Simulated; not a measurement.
# CH₂N (doublet): B3LYP, r2SCANh over a scan of the distance N1–C2, cc-pVDZ

How well do these functionals follow the top wave-function level for CH₂N (doublet) over a scan of the distance N1–C2?

The runs use an electronic-structure code, Gaussian basis; cc-pVDZ, all electrons in the functionals.

The runs, in order: B3LYP, r2SCANh, at 0.983 Å; 1.101 Å; 1.237 Å; 1.374 Å; 1.485 Å; 1.722 Å; 1.978 Å; 2.231 Å; 2.672 Å; 3.274 Å; 4.247 Å.

22 further runs of the same task are left out: 4 for a known fault of the program, 15 that didn't finish, 3 set aside as unsound or not needed.

### 1 The system

The geometry derives from a PBE0/def2-TZVP stationary point (not a proven minimum). One bond is set to the value named and the two fragments are kept rigid.

4 atoms, charge 0, spin multiplicity 2.

Atoms are counted from 1 here; the program's logs count them from 0.

Bond lengths: N1–C2 1.237 Å, C2–H3 1.099 Å, C2–H4 1.099 Å. Angles: N1–C2–H3 121.4°, N1–C2–H4 121.4°, H3–C2–H4 117.1°.

Geometry (Å):

```xyz
4
charge 0, multiplicity 2
N     0.00000    0.00000    0.66004
C     0.00000    0.00000   -0.57676
H     0.00000   -0.93735   -1.14969
H     0.00000    0.93735   -1.14969
```

No dispersion term is added. B3LYP takes the VWN-RPA correlation.

The geometry shown and the zero of energy belong to the point 1.237 Å. The yardstick, UCCSDT(Q), and other wave-function levels (R restricted, U unrestricted, valence and pair active spaces) come from earlier runs.

### 2 B3LYP, 0.983 Å

in.yaml reads:

```yaml
crystal:
  periodic: [false, false, false]
  atoms:
    - {symbol: N, position_ang: [0.000000, 0.000000, 0.533048]}
    - {symbol: C, position_ang: [0.000000, 0.000000, -0.449952]}
    - {symbol: H, position_ang: [0.000000, -0.937350, -1.022881]}
    - {symbol: H, position_ang: [0.000000, 0.937349, -1.022881]}
basis:
  gaussian: {orbitals: cc-pVDZ}
magnetization: {spin_polarized: true, initial_magnetization: 1}
hamiltonian: {xc: {name: B3LYP}}
```

The run is started by

```console
$ dft run in.yaml --threads 1 --pin off --events-out ev --progress --plain --max-ram 2393MiB
```

The program printed:

```text
Functional definition: B3LYP
  name "B3LYP"
  cite "Stephens, Devlin, Chabalowski & Frisch, J. Phys. Chem. 98, 11623 (1994) doi:10.1021/j100096a001"
  cite "Becke, Phys. Rev. A 38, 3098 (1988) doi:10.1103/PhysRevA.38.3098"
  cite "Lee, Yang & Parr, Phys. Rev. B 37, 785 (1988) doi:10.1103/PhysRevB.37.785"
  cite "Vosko, Wilk & Nusair, Can. J. Phys. 58, 1200 (1980) doi:10.1139/p80-159"
  parameter a0 = 0.2
  parameter ax = 0.72
  parameter ac = 0.81
  exchange = (1 - a0 - ax)*slater_x + ax*b88_x + a0*exact_x
  correlation = (1 - ac)*vwn_rpa_c + ac*lyp_c
353 factors; integrals over basis functions are off by at most 8.5e-4 eV
mean field evaluation 1: about -2547.2949 eV, gradient 3.4e1 eV
mean field evaluation 2: about -2544.6116 eV, gradient 4.2e1 eV
mean field evaluation 4: about -2552.7016 eV, gradient 2.2e0 eV
mean field evaluation 8: about -2552.7193 eV, gradient 4.6e-2 eV
mean field -2552.71931600 eV, -93.8107045676 hartree, gradient 3.9e-5 eV, S^2 0.755924; 0 other end points of the search recorded, 0 dependent functions left out
reference -2552.71945584 eV, -93.8107097067 hartree; 8, 7 occupied and 30, 31 virtual orbitals, 353 factors
Total energy: -2552.71945584 eV, -93.8107097067 hartree
```

Run time: 0.42 s. Hardware: 1 thread of Intel Xeon 6975P-C, shared host.

From the report: ⟨S²⟩ of the determinant 0.756 (pure doublet: 0.75).

### 3 B3LYP, 1.101 Å

in.yaml reads:

```yaml
crystal:
  periodic: [false, false, false]
  atoms:
    - {symbol: N, position_ang: [0.000000, 0.000000, 0.592090]}
    - {symbol: C, position_ang: [0.000000, 0.000000, -0.508910]}
    - {symbol: H, position_ang: [0.000000, -0.937350, -1.081839]}
    - {symbol: H, position_ang: [0.000000, 0.937349, -1.081839]}
basis:
  gaussian: {orbitals: cc-pVDZ}
magnetization: {spin_polarized: true, initial_magnetization: 1}
hamiltonian: {xc: {name: B3LYP}}
```

The command is unchanged.

The program printed, shortened:

```text
Functional definition: B3LYP
  name "B3LYP"
  cite "Stephens, Devlin, Chabalowski & Frisch, J. Phys. Chem. 98, 11623 (1994) doi:10.1021/j100096a001"
  cite "Becke, Phys. Rev. A 38, 3098 (1988) doi:10.1103/PhysRevA.38.3098"
  cite "Lee, Yang & Parr, Phys. Rev. B 37, 785 (1988) doi:10.1103/PhysRevB.37.785"
  cite "Vosko, Wilk & Nusair, Can. J. Phys. 58, 1200 (1980) doi:10.1139/p80-159"
[...]
353 factors; integrals over basis functions are off by at most 1.1e-3 eV
[...]
mean field -2556.40619385 eV, -93.9461948298 hartree, gradient 6.0e-5 eV, S^2 0.756480; 0 other end points of the search recorded, 0 dependent functions left out
reference -2556.40632596 eV, -93.9461996846 hartree; 8, 7 occupied and 30, 31 virtual orbitals, 353 factors
Total energy: -2556.40632596 eV, -93.9461996846 hartree
```

It took 0.45 s on 1 thread of Intel Xeon 6975P-C, shared host.

From the report: ⟨S²⟩ of the determinant 0.756 (pure doublet: 0.75).

### 4 B3LYP, 1.237 Å

in.yaml reads:

```yaml
crystal:
  periodic: [false, false, false]
  atoms:
    - {symbol: N, position_ang: [0.000000, 0.000000, 0.660040]}
    - {symbol: C, position_ang: [0.000000, 0.000000, -0.576764]}
    - {symbol: H, position_ang: [0.000000, -0.937350, -1.149693]}
    - {symbol: H, position_ang: [0.000000, 0.937349, -1.149693]}
basis:
  gaussian: {orbitals: cc-pVDZ}
magnetization: {spin_polarized: true, initial_magnetization: 1}
hamiltonian: {xc: {name: B3LYP}}
```

Same command.

The program printed, shortened:

```text
Functional definition: B3LYP
  name "B3LYP"
  cite "Stephens, Devlin, Chabalowski & Frisch, J. Phys. Chem. 98, 11623 (1994) doi:10.1021/j100096a001"
  cite "Becke, Phys. Rev. A 38, 3098 (1988) doi:10.1103/PhysRevA.38.3098"
  cite "Lee, Yang & Parr, Phys. Rev. B 37, 785 (1988) doi:10.1103/PhysRevB.37.785"
  cite "Vosko, Wilk & Nusair, Can. J. Phys. 58, 1200 (1980) doi:10.1139/p80-159"
[...]
353 factors; integrals over basis functions are off by at most 1.1e-3 eV
[...]
mean field -2557.51361731 eV, -93.9868918910 hartree, gradient 4.4e-5 eV, S^2 0.759839; 0 other end points of the search recorded, 0 dependent functions left out
reference -2557.51375266 eV, -93.9868968650 hartree; 8, 7 occupied and 30, 31 virtual orbitals, 353 factors
Total energy: -2557.51375266 eV, -93.9868968650 hartree
```

Wall time 0.68 s (1 thread of Intel Xeon 6975P-C, shared host).

From the report: ⟨S²⟩ of the determinant 0.760 (pure doublet: 0.75).

### 5 B3LYP, 1.374 Å

in.yaml reads:

```yaml
crystal:
  periodic: [false, false, false]
  atoms:
    - {symbol: N, position_ang: [0.000000, 0.000000, 0.728687]}
    - {symbol: C, position_ang: [0.000000, 0.000000, -0.645313]}
    - {symbol: H, position_ang: [0.000000, -0.937350, -1.218242]}
    - {symbol: H, position_ang: [0.000000, 0.937349, -1.218242]}
basis:
  gaussian: {orbitals: cc-pVDZ}
magnetization: {spin_polarized: true, initial_magnetization: 1}
hamiltonian: {xc: {name: B3LYP}}
```

Launched as before.

The program printed, shortened:

```text
Functional definition: B3LYP
  name "B3LYP"
  cite "Stephens, Devlin, Chabalowski & Frisch, J. Phys. Chem. 98, 11623 (1994) doi:10.1021/j100096a001"
  cite "Becke, Phys. Rev. A 38, 3098 (1988) doi:10.1103/PhysRevA.38.3098"
  cite "Lee, Yang & Parr, Phys. Rev. B 37, 785 (1988) doi:10.1103/PhysRevB.37.785"
  cite "Vosko, Wilk & Nusair, Can. J. Phys. 58, 1200 (1980) doi:10.1139/p80-159"
[...]
354 factors; integrals over basis functions are off by at most 9.4e-4 eV
[...]
mean field -2557.08031168 eV, -93.9709682030 hartree, gradient 4.9e-5 eV, S^2 0.776420; 0 other end points of the search recorded, 0 dependent functions left out
reference -2557.08045174 eV, -93.9709733499 hartree; 8, 7 occupied and 30, 31 virtual orbitals, 354 factors
Total energy: -2557.08045174 eV, -93.9709733499 hartree
```

Wall time 0.63 s (1 thread of Intel Xeon 6975P-C, shared host).

From the report: ⟨S²⟩ of the determinant 0.776 (pure doublet: 0.75).

From 1.237 Å: +41.8 kJ/mol.

### 6 B3LYP, 1.485 Å

in.yaml reads:

```yaml
crystal:
  periodic: [false, false, false]
  atoms:
    - {symbol: N, position_ang: [0.000000, 0.000000, 0.784226]}
    - {symbol: C, position_ang: [0.000000, 0.000000, -0.700774]}
    - {symbol: H, position_ang: [0.000000, -0.937350, -1.273703]}
    - {symbol: H, position_ang: [0.000000, 0.937349, -1.273703]}
basis:
  gaussian: {orbitals: cc-pVDZ}
magnetization: {spin_polarized: true, initial_magnetization: 1}
hamiltonian: {xc: {name: B3LYP}}
```

Launched as before.

The program printed, shortened:

```text
Functional definition: B3LYP
  name "B3LYP"
  cite "Stephens, Devlin, Chabalowski & Frisch, J. Phys. Chem. 98, 11623 (1994) doi:10.1021/j100096a001"
  cite "Becke, Phys. Rev. A 38, 3098 (1988) doi:10.1103/PhysRevA.38.3098"
  cite "Lee, Yang & Parr, Phys. Rev. B 37, 785 (1988) doi:10.1103/PhysRevB.37.785"
  cite "Vosko, Wilk & Nusair, Can. J. Phys. 58, 1200 (1980) doi:10.1139/p80-159"
[...]
355 factors; integrals over basis functions are off by at most 1.1e-3 eV
[...]
mean field -2556.26683768 eV, -93.9410735847 hartree, gradient 2.8e-5 eV, S^2 0.841645; 2 other end points of the search recorded, 0 dependent functions left out
reference -2556.26697948 eV, -93.9410787960 hartree; 8, 7 occupied and 30, 31 virtual orbitals, 355 factors
Total energy: -2556.26697948 eV, -93.9410787960 hartree
```

Wall time 0.54 s (1 thread of Intel Xeon 6975P-C, shared host).

From the report: ⟨S²⟩ of the determinant 0.842 (pure doublet: 0.75).

From 1.237 Å: +120.3 kJ/mol.

### 7 B3LYP, 1.722 Å

in.yaml reads:

```yaml
crystal:
  periodic: [false, false, false]
  atoms:
    - {symbol: N, position_ang: [0.000000, 0.000000, 0.902810]}
    - {symbol: C, position_ang: [0.000000, 0.000000, -0.819190]}
    - {symbol: H, position_ang: [0.000000, -0.937350, -1.392119]}
    - {symbol: H, position_ang: [0.000000, 0.937349, -1.392119]}
basis:
  gaussian: {orbitals: cc-pVDZ}
magnetization: {spin_polarized: true, initial_magnetization: 1}
hamiltonian: {xc: {name: B3LYP}}
```

Same command.

The program printed, shortened:

```text
Functional definition: B3LYP
  name "B3LYP"
  cite "Stephens, Devlin, Chabalowski & Frisch, J. Phys. Chem. 98, 11623 (1994) doi:10.1021/j100096a001"
  cite "Becke, Phys. Rev. A 38, 3098 (1988) doi:10.1103/PhysRevA.38.3098"
  cite "Lee, Yang & Parr, Phys. Rev. B 37, 785 (1988) doi:10.1103/PhysRevB.37.785"
  cite "Vosko, Wilk & Nusair, Can. J. Phys. 58, 1200 (1980) doi:10.1139/p80-159"
[...]
355 factors; integrals over basis functions are off by at most 1.4e-3 eV
[...]
mean field -2554.39373651 eV, -93.8722383865 hartree, gradient 6.4e-5 eV, S^2 1.274398; 2 other end points of the search recorded, 0 dependent functions left out
reference -2554.39388076 eV, -93.8722436875 hartree; 8, 7 occupied and 30, 31 virtual orbitals, 355 factors
Total energy: -2554.39388076 eV, -93.8722436875 hartree
```

Wall time 1.4 s (1 thread of Intel Xeon 6975P-C, shared host).

From the report: ⟨S²⟩ of the determinant 1.274 (pure doublet: 0.75). The determinant is far from a pure spin state, so its energy mixes those of several spin states (harmless only where they are near-degenerate, as at dissociation).

From 1.237 Å: +301.0 kJ/mol.

### 8 B3LYP, 1.978 Å

in.yaml reads:

```yaml
crystal:
  periodic: [false, false, false]
  atoms:
    - {symbol: N, position_ang: [0.000000, 0.000000, 1.030901]}
    - {symbol: C, position_ang: [0.000000, 0.000000, -0.947099]}
    - {symbol: H, position_ang: [0.000000, -0.937350, -1.520028]}
    - {symbol: H, position_ang: [0.000000, 0.937349, -1.520028]}
basis:
  gaussian: {orbitals: cc-pVDZ}
magnetization: {spin_polarized: true, initial_magnetization: 1}
hamiltonian: {xc: {name: B3LYP}}
```

Launched as before.

The program printed, shortened:

```text
Functional definition: B3LYP
  name "B3LYP"
  cite "Stephens, Devlin, Chabalowski & Frisch, J. Phys. Chem. 98, 11623 (1994) doi:10.1021/j100096a001"
  cite "Becke, Phys. Rev. A 38, 3098 (1988) doi:10.1103/PhysRevA.38.3098"
  cite "Lee, Yang & Parr, Phys. Rev. B 37, 785 (1988) doi:10.1103/PhysRevB.37.785"
  cite "Vosko, Wilk & Nusair, Can. J. Phys. 58, 1200 (1980) doi:10.1139/p80-159"
[...]
355 factors; integrals over basis functions are off by at most 1.3e-3 eV
[...]
mean field -2552.82360002 eV, -93.8145369348 hartree, gradient 2.7e-5 eV, S^2 1.637589; 3 other end points of the search recorded, 0 dependent functions left out
reference -2552.82374869 eV, -93.8145423983 hartree; 8, 7 occupied and 30, 31 virtual orbitals, 355 factors
Total energy: -2552.82374869 eV, -93.8145423983 hartree
```

Run time: 1 s. Hardware: 1 thread of Intel Xeon 6975P-C, shared host.

From the report: ⟨S²⟩ of the determinant 1.638 (pure doublet: 0.75). The determinant is far from a pure spin state, so its energy mixes those of several spin states (harmless only where they are near-degenerate, as at dissociation).

From 1.237 Å: +452.5 kJ/mol.

### 9 B3LYP, 2.231 Å

in.yaml reads:

```yaml
crystal:
  periodic: [false, false, false]
  atoms:
    - {symbol: N, position_ang: [0.000000, 0.000000, 1.157491]}
    - {symbol: C, position_ang: [0.000000, 0.000000, -1.073509]}
    - {symbol: H, position_ang: [0.000000, -0.937350, -1.646438]}
    - {symbol: H, position_ang: [0.000000, 0.937349, -1.646439]}
basis:
  gaussian: {orbitals: cc-pVDZ}
magnetization: {spin_polarized: true, initial_magnetization: 1}
hamiltonian: {xc: {name: B3LYP}}
```

The command is unchanged.

The program printed, shortened:

```text
Functional definition: B3LYP
  name "B3LYP"
  cite "Stephens, Devlin, Chabalowski & Frisch, J. Phys. Chem. 98, 11623 (1994) doi:10.1021/j100096a001"
  cite "Becke, Phys. Rev. A 38, 3098 (1988) doi:10.1103/PhysRevA.38.3098"
  cite "Lee, Yang & Parr, Phys. Rev. B 37, 785 (1988) doi:10.1103/PhysRevB.37.785"
  cite "Vosko, Wilk & Nusair, Can. J. Phys. 58, 1200 (1980) doi:10.1139/p80-159"
[...]
356 factors; integrals over basis functions are off by at most 1.4e-3 eV
[...]
mean field -2551.80482295 eV, -93.7770975679 hartree, gradient 7.4e-5 eV, S^2 2.028950; 1 other end points of the search recorded, 0 dependent functions left out
reference -2551.80497657 eV, -93.7771032134 hartree; 8, 7 occupied and 30, 31 virtual orbitals, 356 factors
Total energy: -2551.80497657 eV, -93.7771032134 hartree
```

It took 0.81 s on 1 thread of Intel Xeon 6975P-C, shared host.

From the report: ⟨S²⟩ of the determinant 2.029 (pure doublet: 0.75). The determinant is far from a pure spin state, so its energy mixes those of several spin states (harmless only where they are near-degenerate, as at dissociation).

From 1.237 Å: +550.8 kJ/mol.

### 10 B3LYP, 2.672 Å

in.yaml reads:

```yaml
crystal:
  periodic: [false, false, false]
  atoms:
    - {symbol: N, position_ang: [0.000000, 0.000000, 1.378147]}
    - {symbol: C, position_ang: [0.000000, 0.000000, -1.293853]}
    - {symbol: H, position_ang: [0.000000, -0.937350, -1.866782]}
    - {symbol: H, position_ang: [0.000000, 0.937349, -1.866782]}
basis:
  gaussian: {orbitals: cc-pVDZ}
magnetization: {spin_polarized: true, initial_magnetization: 1}
hamiltonian: {xc: {name: B3LYP}}
```

The command is unchanged.

The program printed, shortened:

```text
Functional definition: B3LYP
  name "B3LYP"
  cite "Stephens, Devlin, Chabalowski & Frisch, J. Phys. Chem. 98, 11623 (1994) doi:10.1021/j100096a001"
  cite "Becke, Phys. Rev. A 38, 3098 (1988) doi:10.1103/PhysRevA.38.3098"
  cite "Lee, Yang & Parr, Phys. Rev. B 37, 785 (1988) doi:10.1103/PhysRevB.37.785"
  cite "Vosko, Wilk & Nusair, Can. J. Phys. 58, 1200 (1980) doi:10.1139/p80-159"
[...]
359 factors; integrals over basis functions are off by at most 6.2e-4 eV
[...]
mean field -2551.06847206 eV, -93.7500371718 hartree, gradient 1.3e-5 eV, S^2 2.532765; 1 other end points of the search recorded, 0 dependent functions left out
reference -2551.06862631 eV, -93.7500428404 hartree; 8, 7 occupied and 30, 31 virtual orbitals, 359 factors
Total energy: -2551.06862631 eV, -93.7500428404 hartree
```

Run time: 0.66 s. Hardware: 1 thread of Intel Xeon 6975P-C, shared host.

From the report: ⟨S²⟩ of the determinant 2.533 (pure doublet: 0.75). The determinant is far from a pure spin state, so its energy mixes those of several spin states (harmless only where they are near-degenerate, as at dissociation).

From 1.237 Å: +621.9 kJ/mol.

### 11 B3LYP, 3.274 Å

in.yaml reads:

```yaml
crystal:
  periodic: [false, false, false]
  atoms:
    - {symbol: N, position_ang: [0.000000, 0.000000, 1.679360]}
    - {symbol: C, position_ang: [0.000000, 0.000000, -1.594640]}
    - {symbol: H, position_ang: [0.000000, -0.937350, -2.167569]}
    - {symbol: H, position_ang: [0.000000, 0.937349, -2.167569]}
basis:
  gaussian: {orbitals: cc-pVDZ}
magnetization: {spin_polarized: true, initial_magnetization: 1}
hamiltonian: {xc: {name: B3LYP}}
```

The command is unchanged.

The program printed, shortened:

```text
Functional definition: B3LYP
  name "B3LYP"
  cite "Stephens, Devlin, Chabalowski & Frisch, J. Phys. Chem. 98, 11623 (1994) doi:10.1021/j100096a001"
  cite "Becke, Phys. Rev. A 38, 3098 (1988) doi:10.1103/PhysRevA.38.3098"
  cite "Lee, Yang & Parr, Phys. Rev. B 37, 785 (1988) doi:10.1103/PhysRevB.37.785"
  cite "Vosko, Wilk & Nusair, Can. J. Phys. 58, 1200 (1980) doi:10.1139/p80-159"
[...]
359 factors; integrals over basis functions are off by at most 6.2e-4 eV
[...]
mean field -2550.82275779 eV, -93.7410073389 hartree, gradient 1.4e-5 eV, S^2 2.717911; 1 other end points of the search recorded, 0 dependent functions left out
reference -2550.82291452 eV, -93.7410130989 hartree; 8, 7 occupied and 30, 31 virtual orbitals, 359 factors
Total energy: -2550.82291452 eV, -93.7410130989 hartree
```

Run time: 0.63 s. Hardware: 1 thread of Intel Xeon 6975P-C, shared host.

From the report: ⟨S²⟩ of the determinant 2.718 (pure doublet: 0.75). The determinant is far from a pure spin state, so its energy mixes those of several spin states (harmless only where they are near-degenerate, as at dissociation).

From 1.237 Å: +645.6 kJ/mol.

### 12 B3LYP, 4.247 Å

in.yaml reads:

```yaml
crystal:
  periodic: [false, false, false]
  atoms:
    - {symbol: N, position_ang: [0.000000, 0.000000, 2.166205]}
    - {symbol: C, position_ang: [0.000000, 0.000000, -2.080795]}
    - {symbol: H, position_ang: [0.000000, -0.937350, -2.653724]}
    - {symbol: H, position_ang: [0.000000, 0.937349, -2.653724]}
basis:
  gaussian: {orbitals: cc-pVDZ}
magnetization: {spin_polarized: true, initial_magnetization: 1}
hamiltonian: {xc: {name: B3LYP}}
```

Launched as before.

The program printed, shortened:

```text
Functional definition: B3LYP
  name "B3LYP"
  cite "Stephens, Devlin, Chabalowski & Frisch, J. Phys. Chem. 98, 11623 (1994) doi:10.1021/j100096a001"
  cite "Becke, Phys. Rev. A 38, 3098 (1988) doi:10.1103/PhysRevA.38.3098"
  cite "Lee, Yang & Parr, Phys. Rev. B 37, 785 (1988) doi:10.1103/PhysRevB.37.785"
  cite "Vosko, Wilk & Nusair, Can. J. Phys. 58, 1200 (1980) doi:10.1139/p80-159"
[...]
357 factors; integrals over basis functions are off by at most 6.3e-4 eV
[...]
mean field -2550.75653383 eV, -93.7385736533 hartree, gradient 7.2e-5 eV, S^2 2.754482; 0 other end points of the search recorded, 0 dependent functions left out
reference -2550.75670240 eV, -93.7385798483 hartree; 8, 7 occupied and 30, 31 virtual orbitals, 357 factors
Total energy: -2550.75670240 eV, -93.7385798483 hartree
```

It took 0.33 s on 1 thread of Intel Xeon 6975P-C, shared host.

From the report: ⟨S²⟩ of the determinant 2.754 (pure doublet: 0.75). The determinant is far from a pure spin state, so its energy mixes those of several spin states (harmless only where they are near-degenerate, as at dissociation).

From 1.237 Å: +652.0 kJ/mol.

### 13 r2SCANh, 0.983 Å

in.yaml reads:

```yaml
crystal:
  periodic: [false, false, false]
  atoms:
    - {symbol: N, position_ang: [0.000000, 0.000000, 0.533048]}
    - {symbol: C, position_ang: [0.000000, 0.000000, -0.449952]}
    - {symbol: H, position_ang: [0.000000, -0.937350, -1.022881]}
    - {symbol: H, position_ang: [0.000000, 0.937349, -1.022881]}
basis:
  gaussian: {orbitals: cc-pVDZ}
magnetization: {spin_polarized: true, initial_magnetization: 1}
hamiltonian: {xc: {name: r2SCANh}}
```

The command is unchanged.

The program printed, shortened:

```text
Functional definition: r2SCANh
  name "r2SCANh"
  cite "Bursch, Neugebauer, Ehlert & Grimme, J. Chem. Phys. 156, 134105 (2022) doi:10.1063/5.0086040"
  cite "Furness, Kaplan, Ning, Perdew & Sun, J. Phys. Chem. Lett. 11, 8208 (2020) doi:10.1021/acs.jpclett.0c02405"
  cite "Furness, Kaplan, Ning, Perdew & Sun, J. Phys. Chem. Lett. 11, 9248 (2020) doi:10.1021/acs.jpclett.0c03077"
  parent r2scan
[...]
353 factors; integrals over basis functions are off by at most 8.5e-4 eV
[...]
mean field -2551.07012927 eV, -93.7500980731 hartree, gradient 2.3e-5 eV, S^2 0.759366; 0 other end points of the search recorded, 0 dependent functions left out
reference -2551.07013495 eV, -93.7500982819 hartree; 8, 7 occupied and 30, 31 virtual orbitals, 353 factors
Total energy: -2551.07013495 eV, -93.7500982819 hartree
```

Run time: 0.81 s. Hardware: 1 thread of Intel Xeon 6975P-C, shared host.

From the report: ⟨S²⟩ of the determinant 0.759 (pure doublet: 0.75).

### 14 r2SCANh, 1.101 Å

in.yaml reads:

```yaml
crystal:
  periodic: [false, false, false]
  atoms:
    - {symbol: N, position_ang: [0.000000, 0.000000, 0.592090]}
    - {symbol: C, position_ang: [0.000000, 0.000000, -0.508910]}
    - {symbol: H, position_ang: [0.000000, -0.937350, -1.081839]}
    - {symbol: H, position_ang: [0.000000, 0.937349, -1.081839]}
basis:
  gaussian: {orbitals: cc-pVDZ}
magnetization: {spin_polarized: true, initial_magnetization: 1}
hamiltonian: {xc: {name: r2SCANh}}
```

Launched as before.

The program printed, shortened:

```text
Functional definition: r2SCANh
  name "r2SCANh"
  cite "Bursch, Neugebauer, Ehlert & Grimme, J. Chem. Phys. 156, 134105 (2022) doi:10.1063/5.0086040"
  cite "Furness, Kaplan, Ning, Perdew & Sun, J. Phys. Chem. Lett. 11, 8208 (2020) doi:10.1021/acs.jpclett.0c02405"
  cite "Furness, Kaplan, Ning, Perdew & Sun, J. Phys. Chem. Lett. 11, 9248 (2020) doi:10.1021/acs.jpclett.0c03077"
  parent r2scan
[...]
353 factors; integrals over basis functions are off by at most 1.1e-3 eV
[...]
mean field -2554.77993883 eV, -93.8864310601 hartree, gradient 9.1e-6 eV, S^2 0.760051; 0 other end points of the search recorded, 0 dependent functions left out
reference -2554.77994448 eV, -93.8864312676 hartree; 8, 7 occupied and 30, 31 virtual orbitals, 353 factors
Total energy: -2554.77994448 eV, -93.8864312676 hartree
```

Run time: 1.1 s. Hardware: 1 thread of Intel Xeon 6975P-C, shared host.

From the report: ⟨S²⟩ of the determinant 0.760 (pure doublet: 0.75).

(Continued in part 2 of 2.)
